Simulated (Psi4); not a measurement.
# wB97M-V/def2-TZVPP run of H2CO (formaldehyde)

What is the vertical ionisation energy of H2CO (formaldehyde) at wB97M-V/def2-TZVPP? 

The results are computed with Psi4 1.11.

2 further runs of the same task are left out: 2 set aside as unsound or not needed.

**Measured values to compare with.**

From NIST CCCBDB, for the gas: vertical ionisation energy 10.88 eV; dipole moment 2.33 D.

How close the calculation comes is told below.

**1. The structure to begin with**

H2CO has 4 atoms, charge 0, and is taken as a singlet. SMILES: `C=O`. Geometry: relaxed at PBE0-D4/def2-TZVP.

Bond lengths: C1–O2 1.195 Å, C1–H3 1.109 Å, C1–H4 1.109 Å. Angles: O2–C1–H3 122.0°, O2–C1–H4 122.0°, H3–C1–H4 116.0°.

**2. The energy at wB97M-V/def2-TZVPP**

Input file input.in:

```
memory 1600 MB

molecule molecule1 {
  C
  O 1 1.195366
  H 1 1.108684 2 122.0273
  H 1 1.108774 3 115.9503 2 179.9965
  symmetry c1
}

set {
  basis                def2-TZVPP
  reference            rks
  puream               true
  e_convergence        1e-09
  d_convergence        1e-08
  scf_type             pk
  dft_radial_points    99
  dft_spherical_points 590
}

e_tot, wfn = energy('wb97m-v', return_wfn=True)
```

Launch:

```sh
$ psi4 input.in input.out -n 1
```

input.out:

```text
[...]
  Running in c1 symmetry.
[...]
  Nuclear repulsion =   31.458071317381854
[...]
  Multiplicity = 1
[...]
  Nalpha       = 8
  Nbeta        = 8
[...]
    Number of basis functions: 90
[...]
   @RKS iter   1:  -114.42376821295487   -5.42374e-01   5.22826e-03 DIIS/ADIIS
[...]
   @RKS iter  10:  -114.50859416400822   -4.63274e-12   5.69476e-09 DIIS
[...]
    Orbital Energies [Eh]
    ---------------------
    Doubly Occupied:
       1A    -19.351381     2A    -10.442585     3A     -1.197832
       4A     -0.752389     5A     -0.609718     6A     -0.567008
       7A     -0.513047     8A     -0.375860
[...]
  @RKS Final Energy:  -114.50859416400822
   => Energetics <=
    Nuclear Repulsion Energy =             31.4580713173818545
    One-Electron Energy =                -217.7683253613094791
    Two-Electron Energy =                  82.2215620098201470
    DFT Exchange-Correlation Energy =     -10.4863989450508583
    Empirical Dispersion Energy =           0.0000000000000000
    VV10 Nonlocal Energy =                  0.0664968151501054
    Total Energy =                       -114.5085941640082154
[...]
 Multipole Moments:
 ------------------------------------------------------------------------------------
     Multipole            Electronic (a.u.)      Nuclear  (a.u.)        Total (a.u.)
 ------------------------------------------------------------------------------------
 L = 1.  Multiply by 2.5417464519 to convert [e a0] to [Debye]
 Dipole X            :          0.0000439           -0.0000532           -0.0000094
 Dipole Y            :          0.0001508           -0.0001107            0.0000402
 Dipole Z            :          1.3031373           -2.2199749           -0.9168376
 Magnitude           :                                                    0.9168376
[...]
```

It took 63 s on 1 thread of Intel Xeon Platinum 8375C at 2.90GHz (Ice Lake), shared host; peak memory 0.86 GiB.

**3. The doublet cation**

Input file calc.py:

```python
import psi4

psi4.set_memory(1600000000)
psi4.set_num_threads(1)
psi4.core.set_output_file('output.dat', False)

geom = psi4.geometry("""
1 2
C     -0.002800    -0.002200    -0.003300
O      0.692000     0.544400     0.801300
H     -0.544800     0.559700    -0.790500
H     -0.144300    -1.101900    -0.007500
units angstrom
symmetry c1
no_reorient
no_com
""")

psi4.set_options({
    'basis': 'def2-TZVPP',
    'reference': 'uks',
    'puream': True,
    'e_convergence': 1e-09,
    'd_convergence': 1e-08,
    'scf_type': 'pk',
    'dft_radial_points': 99,
    'dft_spherical_points': 590,
    'maxiter': 200,
})

result, w = psi4.energy('wb97m-v', return_wfn=True)
print(f'total energy {result:.8f} hartree = {result * 27.211386:.5f} eV')
```

Launch:

```sh
$ python calc.py
```

output.dat:

```text
[...]
  Running in c1 symmetry.
[...]
  Nuclear repulsion =   31.458073186441517
[...]
  Multiplicity = 2
[...]
  Nalpha       = 8
  Nbeta        = 7
[...]
    Number of basis functions: 90
[...]
   @UKS iter   1:  -114.07745537438311   -1.96061e-01   2.41064e-03 DIIS/ADIIS
[...]
   @UKS iter  13:  -114.11113218630250   -1.03739e-12   2.37728e-09 DIIS
[...]
   @S^2 Observed:                7.584500769E-01
[...]
    Orbital Energies [Eh]
    ---------------------
    Alpha Occupied:
       1A    -19.808466     2A    -10.799802     3A     -1.616827
       4A     -1.107963     5A     -0.995864     6A     -0.955891
       7A     -0.901733     8A     -0.786699
    Alpha Virtual:
       9A     -0.294693    10A     -0.121428    11A     -0.081163
      12A     -0.061124    13A      0.019158    14A      0.023226
      15A      0.063226    16A      0.204385    17A      0.206861
      18A      0.218368    19A      0.244576    20A      0.301523
      21A      0.311446    22A      0.395798    23A      0.495907
      24A      0.534844    25A      0.598450    26A      0.636753
[...]
  @UKS Final Energy:  -114.11113218630250
   => Energetics <=
    Nuclear Repulsion Energy =             31.4580731864415171
    One-Electron Energy =                -211.7520529582500899
    Two-Electron Energy =                  76.4101265679047970
    DFT Exchange-Correlation Energy =     -10.2905508167232060
    Empirical Dispersion Energy =           0.0000000000000000
    VV10 Nonlocal Energy =                  0.0632718343244918
    Total Energy =                       -114.1111321863024983
[...]
 Multipole Moments:
 ------------------------------------------------------------------------------------
     Multipole            Electronic (a.u.)      Nuclear  (a.u.)        Total (a.u.)
 ------------------------------------------------------------------------------------
 L = 1.  Multiply by 2.5417464519 to convert [e a0] to [Debye]
 Dipole X            :         -9.2760394            9.1275662           -0.1484733
 Dipole Y            :         -7.2974353            7.1805813           -0.1168540
 Dipole Z            :        -10.7404804           10.5684823           -0.1719981
 Magnitude           :                                                    0.2555044
[...]
```

On the terminal:

```text
total energy -114.11113219 hartree = -3105.12206 eV
```

It took 93 s on 1 thread of Intel Xeon Platinum 8375C at 2.90GHz (Ice Lake), shared host; peak memory 0.87 GiB.

**4. Outcome**

At wB97M-V/def2-TZVPP:

```
                                          quantity          value
                        singlet H2CO: total energy  -114.50859 Eh
                       singlet H2CO: dipole moment         2.33 D
                         singlet H2CO: HOMO energy      -10.23 eV
                         singlet H2CO: LUMO energy        1.12 eV
                       singlet H2CO: HOMO–LUMO gap       11.35 eV
                      doublet cation: total energy  -114.11113 Eh
doublet cation: HOMO energy (highest over α and β)      -21.41 eV
 doublet cation: LUMO energy (lowest over α and β)      -11.40 eV
                              doublet cation: ⟨S²⟩          0.758
vertical ionisation energy (to the doublet cation)      10.815 eV
```

What this shows: The vertical ionisation energy comes to 10.82 eV (1044 kJ/mol). −ε(HOMO) before ionisation, 10.23 eV, is 0.59 eV below this ionisation energy. The measured vertical value is 10.88 eV (NIST CCCBDB): this level is 0.06 eV (0.6 %) too low. At wB97M-V/def2-TZVPP: The measured dipole moment is 2.33 D (NIST CCCBDB); the computed value is within 0.01 D.
